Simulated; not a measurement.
With DFT-LDA with PAW potentials, WC in the hexagonal phase (P-6m2; W on 1a, C on 1f) relaxes to a = 2.884 Å, c = 2.812 Å. C has 6 nearest neighbours from 2.18 Å (trigonal prismatic). Its formation energy from the elements is -0.25 eV/atom, with no fitted shifts.

Electronic character: metallic (no gap).

The bulk modulus is 421 GPa. The relaxed-ion elastic constants in GPa are C11 = 759, C12 = 256, C13 = 196, C33 = 1020, C44 = 330. The elastic constants imply a Debye temperature near 662 K. The highest mode at Γ lies at 630 cm⁻¹.

Measured, for comparison: ΔH_f (eV/atom) -0.21 [room temperature; 298 K; as given in Amanda Wang, Ryan Kingsbury, Matthew McDermott et al., Scientific Reports (2021), doi:10.1038/s41598-021-94550-5] against -0.25. The calculation is for a static lattice.

The LDA relaxation kept the symmetry of its start. No spin polarisation was allowed. As this level gives no gap, shear constants depend on the k-mesh and smearing (Fermi–Dirac, 0.1 eV here). As this level gives no gap, phonon frequencies hold no LO–TO term and depend on the k-mesh and smearing (Fermi–Dirac, 0.1 eV here). The references are the lowest solids computed at this level, not always the standard phases. Spin–orbit coupling is left out wherever it is not named.

Potentials: the earlier of the program's two PAW sets. The files were generated under PBE; for other functionals the program regenerates the frozen cores, and for LDA and PBEsol the local potential too.
